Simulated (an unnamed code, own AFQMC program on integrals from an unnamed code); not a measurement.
**NHO (singlet): quantum Monte Carlo beside coupled cluster at scale of all distances = 2.391, cc-pVDZ**

How near does AFQMC come to the top of the ladder for NHO (singlet)?

Method: cc-pVDZ, frozen cores; program: unnamed code, Gaussian basis, and an in-house AFQMC program on its integrals; all values are calculated.

Plan: PBE (unrestricted); r2SCAN (unrestricted); PBE0 (unrestricted); B3LYP (unrestricted); wB97M-V (unrestricted); B2PLYP (unrestricted); CCSDT(Q) on RHF; Phaseless AFQMC, CISD trial on RHF; Phaseless AFQMC, single-determinant trial on RHF; UHF; CCSD(T) on UHF; CCSDT(Q) on UHF; Phaseless AFQMC, CISD trial on UHF; Phaseless AFQMC, single-determinant trial on UHF.

4 further runs of the same task are left out: 1 for a known fault of the program, 3 that didn't finish.

## 1. The system

The geometry derives from a PBE0/def2-TZVP stationary point (not a proven minimum). All distances are scaled together.

3 atoms, charge 0, spin multiplicity 1.

Atoms are counted from 1 here; the program's logs count them from 0.

No contacts short enough for the rule that draws bonds.

As a file:

```mol
HNO
  3D, bonds by distance, orders not assigned

  3  0  0  0  0  0  0  0  0  0999 V2000
    0.0000   -0.3202    1.4071 N   0  0
    0.0000    0.1598   -1.3971 O   0  0
    0.0000    1.9126    2.6231 H   0  0
M  END
```

## 2. PBE (unrestricted)

Contents of in.yaml:

```yaml
crystal:
  periodic: [false, false, false]
  atoms:
    - {symbol: N, position_ang: [0.000000, -0.320193, 1.407071]}
    - {symbol: O, position_ang: [0.000000, 0.159824, -1.397077]}
    - {symbol: H, position_ang: [0.000000, 1.912580, 2.623136]}
basis:
  gaussian: {orbitals: cc-pVDZ}
magnetization: {spin_polarized: true, initial_magnetization: 0}
hamiltonian: {xc: {name: PBE}}
output: {orbitals: {seedname: orbitals}}
```

The run is started by

```console
dft run in.yaml --threads 1 --pin off --events-out ev --progress --plain --max-ram 1382MiB
```

Output:

```text
Functional definition: PBE
  name "PBE"
  cite "Perdew, Burke & Ernzerhof, Phys. Rev. Lett. 77, 3865 (1996) doi:10.1103/PhysRevLett.77.3865"
  parent pbe
  parameter kappa = 0.804
  parameter beta = 0.06672455060314922
  exchange = pbe_x(kappa = kappa, mu = beta*pi^2/3)
  correlation = pbe_c(beta = beta)
391 factors; their error is unknown
mean field evaluation 1: about -3494.7483 eV, gradient 6.9e1 eV
mean field evaluation 2: about -3007.9697 eV, gradient 1.3e2 eV
mean field evaluation 4: about -3457.6743 eV, gradient 8.2e1 eV
mean field evaluation 8: about -3499.9702 eV, gradient 5.7e1 eV
mean field evaluation 16: about -3533.3789 eV, gradient 4.4e0 eV
mean field evaluation 32: about -3537.6623 eV, gradient 2.5e0 eV
mean field evaluation 64: about -3537.6838 eV, gradient 3.4e-6 eV
mean field evaluation 96: about -3537.6836 eV, gradient 9.2e-3 eV
mean field evaluation 128: about -3537.6808 eV, gradient 3.2e-1 eV
mean field evaluation 160: about -3537.6836 eV, gradient 3.2e-5 eV
mean field evaluation 192: about -3533.9619 eV, gradient 2.0e0 eV
mean field evaluation 224: about -3537.6838 eV, gradient 2.2e-5 eV
mean field -3537.68377045 eV, -130.0074806357 hartree, gradient 6.4e-6 eV, S^2 2.812042; 11 other end points of the search recorded, 0 dependent functions left out
reference -3537.68379437 eV, -130.0074815148 hartree; 8, 8 occupied and 25, 25 virtual orbitals, 391 factors
Total energy: -3537.68379437 eV, -130.0074815148 hartree
```

Run time: 9.5 s. Hardware: 1 thread of Arm Neoverse V1, shared host.

From the report: ⟨S²⟩ of the determinant 2.812 (pure singlet: 0.00). The determinant is far from a pure spin state, so its energy mixes those of several spin states (harmless only where they are near-degenerate, as at dissociation).

## 3. r2SCAN (unrestricted)

Changes to in.yaml since step 2:

```diff
@@ -9,3 +9,2 @@
 magnetization: {spin_polarized: true, initial_magnetization: 0}
-hamiltonian: {xc: {name: PBE}}
-output: {orbitals: {seedname: orbitals}}
+hamiltonian: {xc: {name: r2SCAN}}
```

Launched as before.

Output (excerpt; [...] marks lines left out):

```text
Functional definition: r2SCAN
  name "r2SCAN"
  cite "Furness, Kaplan, Ning, Perdew & Sun, J. Phys. Chem. Lett. 11, 8208 (2020) doi:10.1021/acs.jpclett.0c02405"
  cite "Furness, Kaplan, Ning, Perdew & Sun, J. Phys. Chem. Lett. 11, 9248 (2020) doi:10.1021/acs.jpclett.0c03077"
  parent r2scan
[...]
391 factors; their error is unknown
[...]
mean field -3540.40748975 eV, -130.1075754741 hartree, gradient 2.0e-6 eV, S^2 2.872889; 4 other end points of the search recorded, 0 dependent functions left out
reference -3540.40749692 eV, -130.1075757375 hartree; 8, 8 occupied and 25, 25 virtual orbitals, 391 factors
Total energy: -3540.40749692 eV, -130.1075757375 hartree
```

It took 11 s on 1 thread of Arm Neoverse V1, shared host.

From the report: ⟨S²⟩ of the determinant 2.873 (pure singlet: 0.00). The determinant is far from a pure spin state, so its energy mixes those of several spin states (harmless only where they are near-degenerate, as at dissociation).

## 4. PBE0 (unrestricted)

Changes to in.yaml since step 3:

```diff
@@ -9,2 +9,3 @@
 magnetization: {spin_polarized: true, initial_magnetization: 0}
-hamiltonian: {xc: {name: r2SCAN}}
+hamiltonian: {xc: {name: PBE0}}
+output: {orbitals: {seedname: orbitals}}
```

Same command.

Output (excerpt; [...] marks lines left out):

```text
Functional definition: PBE0
  name "PBE0"
  cite "Adamo & Barone, J. Chem. Phys. 110, 6158 (1999) doi:10.1063/1.478522"
  cite "Perdew, Burke & Ernzerhof, Phys. Rev. Lett. 77, 3865 (1996) doi:10.1103/PhysRevLett.77.3865"
  parent pbe
[...]
311 factors; integrals over basis functions are off by at most 6.2e-4 eV
[...]
mean field -3538.29651709 eV, -130.0299986597 hartree, gradient 3.3e-6 eV, S^2 2.908880; 8 other end points of the search recorded, 0 dependent functions left out
reference -3538.29653535 eV, -130.0299993307 hartree; 8, 8 occupied and 25, 25 virtual orbitals, 311 factors
Total energy: -3538.29653535 eV, -130.0299993307 hartree
```

It took 12 s on 1 thread of Arm Neoverse V1, shared host.

From the report: ⟨S²⟩ of the determinant 2.909 (pure singlet: 0.00). The determinant is far from a pure spin state, so its energy mixes those of several spin states (harmless only where they are near-degenerate, as at dissociation).

## 5. B3LYP (unrestricted)

Changes to in.yaml since step 4:

```diff
@@ -9,3 +9,2 @@
 magnetization: {spin_polarized: true, initial_magnetization: 0}
-hamiltonian: {xc: {name: PBE0}}
-output: {orbitals: {seedname: orbitals}}
+hamiltonian: {xc: {name: B3LYP}}
```

The command is unchanged.

Output (excerpt; [...] marks lines left out):

```text
Functional definition: B3LYP
  name "B3LYP"
  cite "Stephens, Devlin, Chabalowski & Frisch, J. Phys. Chem. 98, 11623 (1994) doi:10.1021/j100096a001"
  cite "Becke, Phys. Rev. A 38, 3098 (1988) doi:10.1103/PhysRevA.38.3098"
  cite "Lee, Yang & Parr, Phys. Rev. B 37, 785 (1988) doi:10.1103/PhysRevB.37.785"
  cite "Vosko, Wilk & Nusair, Can. J. Phys. 58, 1200 (1980) doi:10.1139/p80-159"
[...]
311 factors; integrals over basis functions are off by at most 6.2e-4 eV
[...]
mean field -3542.02646422 eV, -130.1670716883 hartree, gradient 4.1e-6 eV, S^2 2.874333; 6 other end points of the search recorded, 0 dependent functions left out
reference -3542.02663828 eV, -130.1670780850 hartree; 8, 8 occupied and 25, 25 virtual orbitals, 311 factors
Total energy: -3542.02663828 eV, -130.1670780850 hartree
```

Run time: 10 s. Hardware: 1 thread of Arm Neoverse V1, shared host.

From the report: ⟨S²⟩ of the determinant 2.874 (pure singlet: 0.00). The determinant is far from a pure spin state, so its energy mixes those of several spin states (harmless only where they are near-degenerate, as at dissociation).

## 6. wB97M-V (unrestricted)

Changes to in.yaml since step 5:

```diff
@@ -9,2 +9,3 @@
 magnetization: {spin_polarized: true, initial_magnetization: 0}
-hamiltonian: {xc: {name: B3LYP}}
+hamiltonian: {xc: {name: wB97M-V}}
+output: {orbitals: {seedname: orbitals}}
```

Launched as before.

Output (excerpt; [...] marks lines left out):

```text
Functional definition: wB97M-V
  name "wB97M-V"
  cite "Mardirossian & Head-Gordon, J. Chem. Phys. 144, 214110 (2016) doi:10.1063/1.4952647"
  cite "Becke, J. Chem. Phys. 107, 8554 (1997) doi:10.1063/1.475007"
  cite "Vydrov & Van Voorhis, J. Chem. Phys. 133, 244103 (2010) doi:10.1063/1.3521275"
  # Of w^i u^j: cxij and so on, Table III.
[...]
  gx(w, u) = 1 - cx + cx01*u + cx10*w
  gss(w, u) = css00 + css04*u^4 + css10*w + css20*w^2 + css43*w^4*u^3
  gos(w, u) = cos00 + cos10*w + (cos20 + cos21*u)*w^2 + (cos60 + cos61*u)*w^6
[...]
      + integral(e_c_pw_mod_opposite_spin*gos(b97_w_opposite, b97_u_opposite)) + vv10(b, c)
311 factors; integrals over basis functions are off by at most 6.2e-4 eV
75 factors; integrals over basis functions are off by at most 9.6e-5 eV
[...]
mean field -3540.86623750 eV, -130.1244341427 hartree, gradient 7.0e-6 eV, S^2 2.911214; 11 other end points of the search recorded, 0 dependent functions left out
reference -3540.86625886 eV, -130.1244349277 hartree; 8, 8 occupied and 25, 25 virtual orbitals, 311 factors
Total energy: -3540.86625886 eV, -130.1244349277 hartree
```

Wall time 71 s (1 thread of Arm Neoverse V1, shared host).

From the report: ⟨S²⟩ of the determinant 2.911 (pure singlet: 0.00). The determinant is far from a pure spin state, so its energy mixes those of several spin states (harmless only where they are near-degenerate, as at dissociation).

## 7. B2PLYP (unrestricted)

Changes to in.yaml since step 6:

```diff
@@ -9,3 +9,3 @@
 magnetization: {spin_polarized: true, initial_magnetization: 0}
-hamiltonian: {xc: {name: wB97M-V}}
-output: {orbitals: {seedname: orbitals}}
+hamiltonian: {xc: {name: B2PLYP}}
+correlation: {electrons: outside_noble_gas}
```

Launched as before.

Output (excerpt; [...] marks lines left out):

```text
Functional definition: B2PLYP
  name "B2PLYP"
  cite "Grimme, J. Chem. Phys. 124, 034108 (2006) doi:10.1063/1.2148954"
  cite "Becke, Phys. Rev. A 38, 3098 (1988) doi:10.1103/PhysRevA.38.3098"
  cite "Lee, Yang & Parr, Phys. Rev. B 37, 785 (1988) doi:10.1103/PhysRevB.37.785"
[...]
311 factors; integrals over basis functions are off by at most 6.2e-4 eV
[...]
mean field -3537.76272353 eV, -130.0103821081 hartree, gradient 1.4e-11 eV, S^2 2.942308; 7 other end points of the search recorded, 0 dependent functions left out
2 core orbitals not correlated: weight in the atoms' cores, before any rotation towards them, 1.000 or more for the frozen orbitals, at most 0.000 for the correlated occupied ones
reference -3537.76283489 eV, -130.0103862006 hartree; 6, 6 occupied and 25, 25 virtual orbitals, 311 factors
second order -5.59112774 eV of doubles, -0.00000000 eV of singles
Total energy: -3539.27243938 eV, -130.0658631423 hartree
```

It took 25 s on 1 thread of Arm Neoverse V1, shared host.

From the report: ⟨S²⟩ of the determinant 2.942 (pure singlet: 0.00). The determinant is far from a pure spin state, so its energy mixes those of several spin states (harmless only where they are near-degenerate, as at dissociation).

## 8. CCSDT(Q) on RHF

Changes to in.yaml since step 7:

```diff
@@ -8,4 +8,3 @@
   gaussian: {orbitals: cc-pVDZ}
-magnetization: {spin_polarized: true, initial_magnetization: 0}
-hamiltonian: {xc: {name: B2PLYP}}
-correlation: {electrons: outside_noble_gas}
+magnetization: {spin_polarized: false}
+correlation: {method: ccsdt_q, electrons: outside_noble_gas}
```

Launched as before.

Output:

```text
Functional definition: HF
  name "HF"
  cite "Fock, Z. Phys. 61, 126 (1930) doi:10.1007/BF01340294"
  parent pbe
  exchange = exact_x
  correlation = 0
502 factors; integrals over basis functions are off by at most 1.4e-7 eV
mean field evaluation 1: about -3478.6203 eV, gradient 8.2e1 eV
mean field evaluation 2: about -3478.6200 eV, gradient 8.2e1 eV
mean field evaluation 4: about -3474.0322 eV, gradient 1.2e2 eV
mean field evaluation 8: about -3513.8155 eV, gradient 1.6e1 eV
mean field evaluation 16: about -3517.8433 eV, gradient 2.9e-5 eV
mean field evaluation 32: about -3517.7998 eV, gradient 1.2e-1 eV
mean field evaluation 64: about -3517.6437 eV, gradient 5.1e-1 eV
mean field evaluation 96: about -3517.7964 eV, gradient 1.1e-2 eV
mean field evaluation 128: about -3517.6507 eV, gradient 2.5e0 eV
mean field evaluation 160: about -3517.6694 eV, gradient 1.2e0 eV
mean field evaluation 192: about -3517.6469 eV, gradient 2.1e-1 eV
mean field evaluation 224: about -3513.4043 eV, gradient 4.8e-1 eV
mean field evaluation 256: about -3516.6088 eV, gradient 4.0e0 eV
mean field evaluation 288: about -3517.8000 eV, gradient 1.5e-3 eV
mean field evaluation 320: about -3517.6454 eV, gradient 3.8e-2 eV
mean field evaluation 352: about -3517.5946 eV, gradient 8.9e-2 eV
mean field evaluation 384: about -3511.9225 eV, gradient 3.2e-1 eV
mean field evaluation 416: about -3517.6514 eV, gradient 7.1e-2 eV
mean field evaluation 448: about -3517.6189 eV, gradient 1.2e-1 eV
mean field evaluation 480: about -3517.7906 eV, gradient 1.7e-4 eV
mean field evaluation 512: about -3513.4191 eV, gradient 4.9e-2 eV
mean field evaluation 544: about -3513.5937 eV, gradient 1.6e-1 eV
mean field evaluation 576: about -3513.6888 eV, gradient 1.8e-1 eV
mean field evaluation 608: about -3510.7194 eV, gradient 6.9e0 eV
mean field evaluation 640: about -3511.7283 eV, gradient 3.5e-1 eV
mean field evaluation 672: about -3511.4111 eV, gradient 4.5e0 eV
mean field evaluation 704: about -3489.3881 eV, gradient 4.8e0 eV
mean field evaluation 736: about -3484.1831 eV, gradient 7.3e0 eV
mean field evaluation 768: about -3517.4135 eV, gradient 7.5e0 eV
mean field evaluation 800: about -3517.6189 eV, gradient 1.1e-4 eV
mean field evaluation 832: about -3511.8460 eV, gradient 2.6e0 eV
mean field evaluation 864: about -3511.9285 eV, gradient 2.5e-1 eV
mean field evaluation 896: about -3508.4156 eV, gradient 3.9e1 eV
mean field evaluation 928: about -3517.6220 eV, gradient 5.4e-2 eV
mean field evaluation 960: about -3517.8362 eV, gradient 8.4e-1 eV
mean field evaluation 992: about -3513.6897 eV, gradient 5.0e-3 eV
mean field evaluation 1024: about -3517.7881 eV, gradient 4.2e-2 eV
mean field evaluation 1056: about -3511.9171 eV, gradient 1.5e0 eV
mean field evaluation 1088: about -3511.4760 eV, gradient 7.6e-3 eV
mean field -3517.84330578 eV, -129.2783570074 hartree, gradient 2.4e-6 eV, S^2 0.000000; 21 other end points of the search recorded, 0 dependent functions left out; unrestricted orbitals would lower it
[... 16 lines left out ...]
determinant -3517.84330578 eV, -129.2783570074 hartree, with singles and doubles -3528.56368004 eV, -129.6723234951 hartree
determinant -3517.79998901 eV, -129.2767651457 hartree, with singles and doubles -3528.46943423 eV, -129.6688600254 hartree
determinant -3517.79063456 eV, -129.2764213761 hartree, with singles and doubles -3528.44625320 eV, -129.6680081385 hartree
determinant -3517.64326600 eV, -129.2710056814 hartree, with singles and doubles -3528.31333931 eV, -129.6631236429 hartree
determinant -3517.61889399 eV, -129.2701100265 hartree, with singles and doubles -3528.26632236 eV, -129.6613958017 hartree
determinant -3517.59538130 eV, -129.2692459509 hartree, with singles and doubles -3528.25150060 eV, -129.6608511124 hartree
determinant -3517.84330578 eV, -129.2783570074 hartree, with singles and doubles -3528.81183461 eV, -129.6814430075 hartree
determinant -3517.79998901 eV, -129.2767651457 hartree, with singles and doubles -3528.75992286 eV, -129.6795352857 hartree
determinant -3517.79063456 eV, -129.2764213761 hartree, with singles and doubles -3528.74863763 eV, -129.6791205611 hartree
determinant -3517.64326600 eV, -129.2710056814 hartree, with singles and doubles -3528.69792591 eV, -129.6772569396 hartree
determinant -3517.61889399 eV, -129.2701100265 hartree, with singles and doubles -3528.64532023 eV, -129.6753237167 hartree
determinant -3517.59538130 eV, -129.2692459509 hartree, with singles and doubles -3528.63904824 eV, -129.6750932253 hartree
determinant -3509.92034893 eV, -128.9871937138 hartree, with singles and doubles -3527.09431383 eV, -129.6183252828 hartree
determinant -3509.92034893 eV, -128.9871937138 hartree, with singles and doubles -3536.56596657 eV, -129.9664021011 hartree
[... 1 line left out ...]
unrestricted determinant -3528.84046531 eV, -129.6824951661 hartree, S^2 2.9768
2 core orbitals not correlated: weight in the atoms' cores, before any rotation towards them, 1.000 or more for the frozen orbitals, at most 0.000 for the correlated occupied ones
[... 1 line left out ...]
second order -8.16160125 eV of doubles, -0.00000000 eV of singles
[... 299 lines left out ...]
the amplitudes didn't converge, or were refused; trying again from the screening CCSD amplitudes
[... 299 lines left out ...]
Error: not converged in 300 cycles: update norm 6.460e-4, energy change -5.395e-5 eV, smallest ratio of the change in the update to the step in singles and doubles: 5.8e-3
```

It took 83 s on 1 thread of Arm Neoverse V1, shared host.

The run did not converge; it gives no energy for the table.

## 9. Phaseless AFQMC, CISD trial on RHF

It reads the integrals that the CCSD(T) run on this determinant wrote.

The run is started by

```console
afqmc ham --method phaseless --trial cisd --walkers 60 --populations 1 --least-time 40 --time-step 0.005 --steps-per-block 50 --equilibration-blocks 40 --max-blocks 300 --target-error 0.00084 --factor-cut 1e-05 --seed 6048 --release-times 0.24,0.51,0.99,1.62,2.4 --release-step 0.03 --release-every 4 --taylor-order 6
```

Output:

```text
orbitals 31  electrons 6 6  factors 180 of 311
reference energy -129.27835585 Eh
Error: the cluster equations did not converge
```

Hardware: 1 thread of Arm Neoverse V1, shared host.

No energy. The run doesn't count as converged. Caveats: no end.

## 10. Phaseless AFQMC, single-determinant trial on RHF

It reads the integrals that the CCSD(T) run on this determinant wrote.

The run is started by

```console
afqmc ham --method phaseless --trial hf --walkers 120 --populations 1 --least-time 40 --time-step 0.005 --steps-per-block 20 --equilibration-blocks 160 --max-blocks 600 --target-error 0.00252 --factor-cut 1e-05 --seed 4122 --taylor-order 6
```

Output:

```text
orbitals 31  electrons 6 6  factors 180 of 311
reference energy -129.27835585 Eh
energy of the start -129.278356 Eh
 block  time / (1/Eh)  mean weight  energy / Eh
     1     0.100  1.0029  -129.362865
     2     0.200  1.0024  -129.414992
     3     0.300  1.0025  -129.457721
     4     0.400  1.0011  -129.479624
     5     0.500  0.9997  -129.505210
     6     0.600  1.0004  -129.524086
     7     0.700  1.0023  -129.521023
     8     0.800  1.0025  -129.550862
     9     0.900  1.0002  -129.570111
    10     1.000  1.0014  -129.585085
    20     2.000  0.9998  -129.603120
    39     3.900  1.0010  -129.616294
    58     5.800  1.0030  -129.623630
    77     7.700  1.0000  -129.624056
    96     9.600  0.9985  -129.671474
   115    11.500  0.9988  -129.569262
   134    13.400  1.0025  -129.624341
   153    15.300  1.0014  -129.644263
   172    17.200  0.9995  -129.681491
   191    19.100  0.9988  -129.651166
   210    21.000  0.9967  -129.636252
   229    22.900  0.9971  -129.589539
   248    24.800  0.9984  -129.615501
   267    26.700  0.9973  -129.634621
   286    28.600  0.9975  -129.729649
   305    30.500  0.9987  -129.685110
   324    32.400  1.0002  -129.678328
   343    34.300  0.9979  -129.669993
   362    36.200  1.0018  -129.679462
   381    38.100  1.0018  -129.709198
   400    40.000  0.9988  -129.697933
   419    41.900  0.9973  -129.631418
   438    43.800  0.9986  -129.592818
   457    45.700  1.0026  -129.658984
   476    47.600  0.9984  -129.678831
   495    49.500  1.0003  -129.628726
   514    51.400  1.0007  -129.735773
   533    53.300  1.0021  -129.691479
   552    55.200  1.0014  -129.762478
   571    57.100  1.0029  -129.717109
   590    59.000  1.0040  -129.785115
   609    60.900  1.0020  -129.738414
   628    62.800  0.9980  -129.611685
   647    64.700  1.0008  -129.664853
   666    66.600  0.9926  -129.617516
   685    68.500  0.9976  -129.636564
   704    70.400  0.9989  -129.650403
   723    72.300  1.0021  -129.627968
   742    74.200  0.9993  -129.755173
blocks merged  error / Eh  count
     1  0.002246  600
     2  0.002836  300
     4  0.003421  150
     8  0.004116  75
    16  0.004312  37
    32  0.003517  18
    64  0.003380  9
energy -129.681484 +/- 0.004312 Eh
```

Energy -3528.8130 ± 0.1173 eV. Caveats: constraint bias not in the error; error above the target; no end.

## 11. UHF

Changes to in.yaml since step 8:

```diff
@@ -8,3 +8,4 @@
   gaussian: {orbitals: cc-pVDZ}
-magnetization: {spin_polarized: false}
-correlation: {method: ccsdt_q, electrons: outside_noble_gas}
+magnetization: {spin_polarized: true, initial_magnetization: 0}
+hamiltonian: {xc: hf}
+output: {orbitals: {seedname: orbitals}}
```

The run is started by

```console
dft run in.yaml --threads 1 --pin off --events-out ev --progress --plain --max-ram 1382MiB
```

Output (excerpt; [...] marks lines left out):

```text
Functional definition: HF
  name "HF"
  cite "Fock, Z. Phys. 61, 126 (1930) doi:10.1007/BF01340294"
  parent pbe
[...]
311 factors; integrals over basis functions are off by at most 6.2e-4 eV
[...]
mean field -3528.84050940 eV, -129.6824967866 hartree, gradient 1.3e-6 eV, S^2 2.976755; 14 other end points of the search recorded, 0 dependent functions left out
reference -3528.84050940 eV, -129.6824967866 hartree; 8, 8 occupied and 25, 25 virtual orbitals, 311 factors
Total energy: -3528.84050940 eV, -129.6824967866 hartree
```

It took 2 s on 1 thread of Arm Neoverse V1, shared host.

From the report: ⟨S²⟩ of the determinant 2.977 (pure singlet: 0.00). The determinant is far from a pure spin state, so its energy mixes those of several spin states (harmless only where they are near-degenerate, as at dissociation).

(Part 1 of 2 ends here.)
